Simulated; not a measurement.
Property card for SiC

SiC:
```
SiC
1.0
    3.07761     0.00000     0.00000
   -1.53880     2.66529     0.00000
    0.00000     0.00000    10.07629
Si C
4 4
Cartesian
  0.00000   0.00000   0.00306
  0.00000   0.00000   5.04121
  1.53880   0.88843   7.55972
  0.00000   1.77686   2.52157
  0.00000   0.00000   8.19069
  0.00000   0.00000   3.15255
  1.53880   0.88843   5.66499
  0.00000   1.77686   0.62684
```

Space group P6_3mc (No. 186), 4H polytype; conventional cell a = b = 3.0776 Å, c = 10.0763 Å, α = β = 90.00°, γ = 120.00°.

Method: plane-wave PAW r²SCAN. Structure relaxed to zero pressure with the same functional. Other levels are named where they apply.

Cell and energy:

```json
{
 "volume_per_atom": "10.33 Å³",
 "density": "3.22 g/cm³",
 "Formation energy from the elements (no fitted shifts)": "-0.30 eV/atom"
}
```

Electronic structure:

```json
{
  "band_gap": "2.60 eV (indirect)",
  "valence_band_maximum": "at Γ",
  "conduction_band_minimum": "at M (3 equivalent valleys)",
  "smallest_direct_gap_on_the_standard_path": "3.78 eV",
  "electron_effective_mass": "0.28, 0.31, 0.54 mₑ (principal values)",
  "Weight of the conduction-edge state by species (Voronoi cells)": "Si 58 %, C 42 %",
  "Hole effective mass, band 1 of 2 at the edge": "3.3 along x, 1.6 along z (mₑ)",
  "Hole effective mass, band 2 of 2 at the edge": "0.30 along x, 1.6 along z (mₑ)",
  "Weight of the valence-edge state by species (Voronoi cells)": "C 80 %, Si 20 %",
  "HSE06 gap on the r²SCAN cell": "3.14 eV"
}
```

Mechanics:

```json
{
  "Bulk modulus (Birch–Murnaghan fit)": "227 GPa",
  "Pressure derivative B′": "3.9",
  "Elastic constants (relaxed ions, GPa)": "C11 = 526, C12 = 109, C13 = 51.0, C33 = 575, C44 = 172",
  "mechanical_stability": "stable (all eigenvalues of C positive)",
  "hill_bulk_and_shear_moduli": "228 and 202 GPa",
  "Young's modulus": "468 GPa",
  "Poisson's ratio": "0.16",
  "debye_temperature_from_the_elastic_constants": "1190 K",
  "Piezoelectric stress constants (proper, relaxed ions, C/m²)": "e31 = e32 = 0.04, e33 = -0.11"
}
```

Dielectric response:

```json
{
  "Electronic dielectric constant ε∞ (DFPT)": "6.53 (xx = yy), 6.79 (zz)",
  "Static dielectric constant ε0 (ions relaxed, cell fixed)": "9.75 (xx = yy), 10.4 (zz)",
  "Born charges (a third of the trace)": "Si +2.68 to +2.78, C -2.73 e",
  "Largest static χ(2) component": "18 pm/V"
}
```

Phonons:

```json
{
 "Highest zone-centre frequency (without LO–TO term)": "929 cm⁻¹",
 "zone_centre_stability": "no imaginary mode at Γ",
 "dynamical_stability_on_the_path": "stable (no imaginary branch)",
 "zero_point_energy": "112.0 meV/atom",
 "Vibrational entropy at 300 K": "8.2 J/(K·mol of atoms)"
}
```

Charges:

```json
{
 "bader_charges": "Si +2.87 to +2.88, C -2.88 e"
}
```

Measured values beside these (the calculation is for a static lattice, so differences also hold thermal and zero-point effects unless the basis says static lattice):

| quantity | measured | r²SCAN | basis and source |
|---|---|---|---|
| gap (eV) | 3.26 | 2.60; HSE06 3.14 | temperature not stated; as given in Daiki Deguchi, Kazunori Sato, Hiori Kino et al., Japanese Journal of Applied Physics (2016), arXiv:1512.06930 |

Symmetry was held in the r²SCAN relaxation. The references are the lowest solids computed at this level, not always the standard phases.

Potentials: the later of the program's two PAW sets.
